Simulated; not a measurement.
# AlB (triplet): correlated methods under varied settings at distance B1–Al2 = 2.517 Å

What do other methods and options give for AlB (triplet) at this geometry, and how long do they take?

Program: an electronic-structure code, Gaussian basis. Level of theory: the settings change from run to run. These are calculated values, not measurements.

13 further runs of the same task are left out: 1 for a known fault of the program, 1 for a mislabelled method, 9 that didn't finish, 2 set aside as unsound or not needed.

## 1. The geometry

The geometry derives from a PBE0/def2-TZVP stationary point (not a proven minimum). One bond is set to the value named and the two fragments are kept rigid.

2 atoms, charge 0, spin multiplicity 3.

Atoms are counted from 1 here; the program's logs count them from 0.

No contacts short enough for the rule that draws bonds.

## 2. CASCI(6,7)/cc-pVDZ

Input file in.yaml:

```yaml
crystal:
  periodic: [false, false, false]
  atoms:
    - {symbol: B, position_ang: [0.000000, 0.000000, 0.000000]}
    - {symbol: Al, position_ang: [0.000000, 0.000000, 2.517000]}
basis:
  gaussian: {orbitals: cc-pVDZ}
magnetization: {spin_polarized: false, initial_magnetization: 2}
correlation: {active_space: {window: {electrons: 6, orbitals: 7}, fixed_orbitals: true}}
```

On the command line:

```
dft run in.yaml --threads 1 --pin off --events-out ev --progress --plain --max-ram 2393MiB
```

What it wrote:

```text
Functional definition: HF
  name "HF"
  cite "Fock, Z. Phys. 61, 126 (1930) doi:10.1007/BF01340294"
  parent pbe
  exchange = exact_x
  correlation = 0
315 factors; integrals over basis functions are off by at most 9.6e-4 eV
mean field evaluation 1: about -7248.8976 eV, gradient 3.1e0 eV
mean field evaluation 2: about -7248.9310 eV, gradient 3.2e0 eV
mean field evaluation 4: about -7249.2378 eV, gradient 1.5e0 eV
mean field evaluation 8: about -7249.3434 eV, gradient 1.8e-1 eV
mean field evaluation 16: about -7249.4090 eV, gradient 4.7e-1 eV
mean field evaluation 32: about -7250.1171 eV, gradient 2.2e-6 eV
mean field evaluation 64: about -7248.3641 eV, gradient 3.7e-4 eV
mean field evaluation 96: about -7249.3439 eV, gradient 2.5e-6 eV
mean field evaluation 128: about -7250.1171 eV, gradient 2.6e-6 eV
mean field evaluation 160: about -7247.8711 eV, gradient 6.5e0 eV
mean field evaluation 192: about -7249.3439 eV, gradient 1.7e-2 eV
mean field evaluation 224: about -7248.8976 eV, gradient 3.1e0 eV
mean field -7250.11709287 eV, -266.4368888571 hartree, gradient 1.7e-6 eV, S^2 2.000000; 14 other end points of the search recorded, 0 dependent functions left out
reference -7250.11709287 eV, -266.4368888571 hartree; 10, 8 occupied and 22, 24 virtual orbitals, 315 factors
state -7250.83769285 eV, -266.4633704180 hartree
Total energy: -7250.83769285 eV, -266.4633704180 hartree
```

Wall time 1 s (1 thread of Arm Neoverse N1, shared host).

From the report: 304 determinants; active occupations 1.97, 1.92, 1.02, 0.98, 0.05, 0.03, 0.03.

## 3. CASSCF(2,3)/6-31G

Input file in.yaml:

```yaml
crystal:
  periodic: [false, false, false]
  atoms:
    - {symbol: B, position_ang: [0.000000, 0.000000, 0.000000]}
    - {symbol: Al, position_ang: [0.000000, 0.000000, 2.517000]}
basis:
  gaussian: {orbitals: 6-31G, fitting: {mean_field: def2-universal-jkfit}}
magnetization: {spin_polarized: false, initial_magnetization: 2}
correlation: {active_space: {window: {electrons: 2, orbitals: 3}}}
accuracy: high
```

Same command.

What it wrote:

```text
Functional definition: HF
  name "HF"
  cite "Fock, Z. Phys. 61, 126 (1930) doi:10.1007/BF01340294"
  parent pbe
  exchange = exact_x
  correlation = 0
203 factors; integrals over basis functions are off by at most 2.5e-3 eV
mean field evaluation 1: about -7248.5864 eV, gradient 4.1e0 eV
mean field evaluation 2: about -7248.8882 eV, gradient 3.5e0 eV
mean field evaluation 4: about -7249.1186 eV, gradient 1.1e0 eV
mean field evaluation 8: about -7249.2735 eV, gradient 2.0e-1 eV
mean field evaluation 16: about -7248.5179 eV, gradient 2.6e-3 eV
mean field evaluation 32: about -7244.4863 eV, gradient 1.6e1 eV
mean field evaluation 64: about -7249.2760 eV, gradient 1.2e-1 eV
mean field evaluation 96: about -7248.5179 eV, gradient 1.1e-3 eV
mean field -7249.27655190 eV, -266.4059995461 hartree, gradient 3.0e-8 eV, S^2 2.000000; 15 other end points of the search recorded, 0 dependent functions left out
reference -7249.27655190 eV, -266.4059995461 hartree; 10, 8 occupied and 12, 14 virtual orbitals, 203 factors
state -7249.27655190 eV, -266.4059995461 hartree
Total energy: -7249.27655190 eV, -266.4059995461 hartree
```

It took 0.78 s on 1 thread of Arm Neoverse N1, shared host.

From the report: 9 determinants; active occupations 1.00, 1.00, 0.00. With so small a space the active step adds no correlation: the energy is the mean field's.

## 4. NEVPT2(4,4)/cc-pVDZ

Input file in.yaml:

```yaml
crystal:
  periodic: [false, false, false]
  atoms:
    - {symbol: B, position_ang: [0.000000, 0.000000, 0.000000]}
    - {symbol: Al, position_ang: [0.000000, 0.000000, 2.517000]}
basis:
  gaussian: {orbitals: cc-pVDZ, fitting: {mean_field: def2-universal-jkfit}}
magnetization: {spin_polarized: false, initial_magnetization: 2}
correlation: {method: sc_nevpt2, electrons: all, active_space: {window: {electrons: 4, orbitals: 4}, states: [{multiplicity: 3, weights: [1, 1, 1]}], root: 0}}
```

Launched as before.

What it wrote, shortened:

```text
Functional definition: HF
  name "HF"
  cite "Fock, Z. Phys. 61, 126 (1930) doi:10.1007/BF01340294"
  parent pbe
[...]
203 factors; integrals over basis functions are off by at most 5.1e-2 eV
[...]
mean field -7250.11686300 eV, -266.4368804096 hartree, gradient 4.3e-7 eV, S^2 2.000000; 14 other end points of the search recorded, 0 dependent functions left out
reference -7250.11686300 eV, -266.4368804096 hartree; 10, 8 occupied and 22, 24 virtual orbitals, 203 factors
state -7250.34968753 eV, -266.4454365532 hartree
state -7250.34968752 eV, -266.4454365529 hartree
state -7249.68660513 eV, -266.4210687244 hartree
state -7250.34968753 eV, -266.4454365532 hartree; corrected -7252.69784167 eV, -266.5317296264 hartree
state -7250.34968752 eV, -266.4454365529 hartree; corrected -7252.69784166 eV, -266.5317296260 hartree
state -7249.68660513 eV, -266.4210687244 hartree; corrected -7252.09226799 eV, -266.5094752038 hartree
Total energy: -7252.69784167 eV, -266.5317296264 hartree
```

Wall time 1.3 s (1 thread of Arm Neoverse N1, shared host).

From the report: 8 determinants; active occupations (of the averaged states) 1.95, 0.69, 0.68, 0.68.

## 5. BCCD on ROHF/aug-cc-pVDZ

Input file in.yaml:

```yaml
crystal:
  periodic: [false, false, false]
  atoms:
    - {symbol: B, position_ang: [0.000000, 0.000000, 0.000000]}
    - {symbol: Al, position_ang: [0.000000, 0.000000, 2.517000]}
basis:
  gaussian: {orbitals: aug-cc-pVDZ}
magnetization: {spin_polarized: false, initial_magnetization: 2}
correlation: {method: bccd, electrons: outside_noble_gas}
output: {forces: true}
```

The command is unchanged.

What it wrote, shortened:

```text
Functional definition: HF
  name "HF"
  cite "Fock, Z. Phys. 61, 126 (1930) doi:10.1007/BF01340294"
  parent pbe
[...]
503 factors; integrals over basis functions are off by at most 4.7e-4 eV
[...]
mean field -7250.15243039 eV, -266.4381874872 hartree, gradient 2.7e-6 eV, S^2 2.000000; 17 other end points of the search recorded, 0 dependent functions left out
[...]
determinant -7250.15243039 eV, -266.4381874872 hartree, with singles and doubles -7253.55250364 eV, -266.5631378743 hartree
determinant -7249.39725453 eV, -266.4104352861 hartree, with singles and doubles -7253.13403469 eV, -266.5477594240 hartree
determinant -7248.38964353 eV, -266.3734062647 hartree, with singles and doubles -7251.79669040 eV, -266.4986129277 hartree
determinant -7247.63652014 eV, -266.3457294908 hartree, with singles and doubles -7251.43184708 eV, -266.4852051832 hartree
[...]
determinant -7250.15243039 eV, -266.4381874872 hartree, with singles and doubles -7253.53673879 eV, -266.5625585267 hartree
determinant -7249.39725453 eV, -266.4104352861 hartree, with singles and doubles -7253.11488583 eV, -266.5470557165 hartree
6 core orbitals not correlated: weight in the atoms' cores, before any rotation towards them, 1.000 or more for the frozen orbitals, at most 0.000 for the correlated occupied ones
reference -7250.15243039 eV, -266.4381874872 hartree; 4, 2 occupied and 40, 42 virtual orbitals, 503 factors
second order -2.34999249 eV of doubles, -0.06367643 eV of singles
cycle   1  -3.39925595 eV  change   -1.5e-2 eV  update   1.9e-2
[...]
cycle  17  -3.38553872 eV  change   -2.9e-8 eV  update   2.1e-7
[...]
Total energy: -7253.53796911 eV, -266.5626037402 hartree
Atom 0 at     0.000000     0.000000     0.000000 Å, force     0.000000    -0.000000     1.040043 eV/Å
Atom 1 at     0.000000     0.000000     2.517000 Å, force    -0.000000     0.000000    -1.040043 eV/Å
Dipole moment:    -0.000000    -0.000000     0.407855 e Å
```

It took 13 s on 1 thread of Arm Neoverse N1, shared host.

From the report: correlation -3.3855 eV; largest double amplitude 0.05.

## 6. CCSD(T) on UHF/cc-pVTZ

Input file in.yaml:

```yaml
crystal:
  periodic: [false, false, false]
  atoms:
    - {symbol: B, position_ang: [0.000000, 0.000000, 0.000000]}
    - {symbol: Al, position_ang: [0.000000, 0.000000, 2.517000]}
basis:
  gaussian: {orbitals: cc-pVTZ}
magnetization: {spin_polarized: true, initial_magnetization: 2}
hamiltonian: {pseudopotentials: {relativity: none}}
correlation: {method: ccsd_t, electrons: valence}
scf: {omitted_lower_state_checks: [cluster_reference]}
output: {forces: true}
```

The command is unchanged.

What it wrote, shortened:

```text
Functional definition: HF
  name "HF"
  cite "Fock, Z. Phys. 61, 126 (1930) doi:10.1007/BF01340294"
  parent pbe
[...]
401 factors; integrals over basis functions are off by at most 9.2e-4 eV
[...]
mean field -7250.48009455 eV, -266.4502289229 hartree, gradient 2.6e-6 eV, S^2 2.028817; 14 other end points of the search recorded, 0 dependent functions left out
6 core orbitals not correlated: weight in the atoms' cores, before any rotation towards them, 1.000 or more for the frozen orbitals, at most 0.000 for the correlated occupied ones
reference -7250.48009455 eV, -266.4502289229 hartree; 4, 2 occupied and 54, 56 virtual orbitals, 401 factors
second order -2.65859800 eV of doubles, -0.00000000 eV of singles
cycle   1  -3.17739954 eV  change   -5.2e-1 eV  update   8.5e-2
[...]
cycle  23  -3.54351044 eV  change    5.0e-9 eV  update   2.0e-8
perturbative correction -0.17734704 eV, -0.0065173834 hartree
[...]
Total energy: -7254.20095203 eV, -266.5869679130 hartree
Atom 0 at     0.000000     0.000000     0.000000 Å, force     0.000000     0.000000     1.184907 eV/Å
Atom 1 at     0.000000     0.000000     2.517000 Å, force     0.000000     0.000000    -1.184907 eV/Å
Dipole moment:     0.000000    -0.000000     0.383394 e Å
Checks for a lower state left out: cluster_reference
```

It took 26 s on 1 thread of Arm Neoverse N1, shared host.

From the report: ⟨S²⟩ of the determinant 2.029 (pure triplet: 2.00); correlation -3.7209 eV; T1 0.050; largest double amplitude 0.08.

## 7. The runs in one table

Where basis and cores are those of an earlier FCI/cc-pVDZ run (-7253.6212 eV), and the state is the same kind, the miss against it is given.

| level | correlated | functions | energy (eV) | from FCI (meV) | time |
| --- | --- | --- | --- | --- | --- |
| CASCI(6,7)/cc-pVDZ |  | 32 | -7250.8377 | 2783.5 | 1 s |
| CASSCF(2,3)/6-31G |  | 22 | -7249.2766 |  | 0.78 s |
| NEVPT2(4,4)/cc-pVDZ (lowest root of an average) | all | 32 | -7252.6978 |  | 1.3 s |
| BCCD on ROHF/aug-cc-pVDZ | outside noble gas | 50 | -7253.5380 |  | 13 s |
| CCSD(T) on UHF/cc-pVTZ | valence | 64 | -7254.2010 |  | 26 s |

## 8. What came out

| quantity | value |
| --- | --- |
| runs | 5 |
| quickest | CASSCF(2,3)/6-31G, 0.78 s |
| slowest | CCSD(T) on UHF/cc-pVTZ, 26 s |

Total energies in different bases, with other cores or another treatment of relativity can't be set against each other. CCSD(T) on UHF/cc-pVTZ took 33 times as long as CASSCF(2,3)/6-31G; the jobs differ in more than the method. Hartree-Fock, CASSCF and CASCI lack dynamic correlation by design.
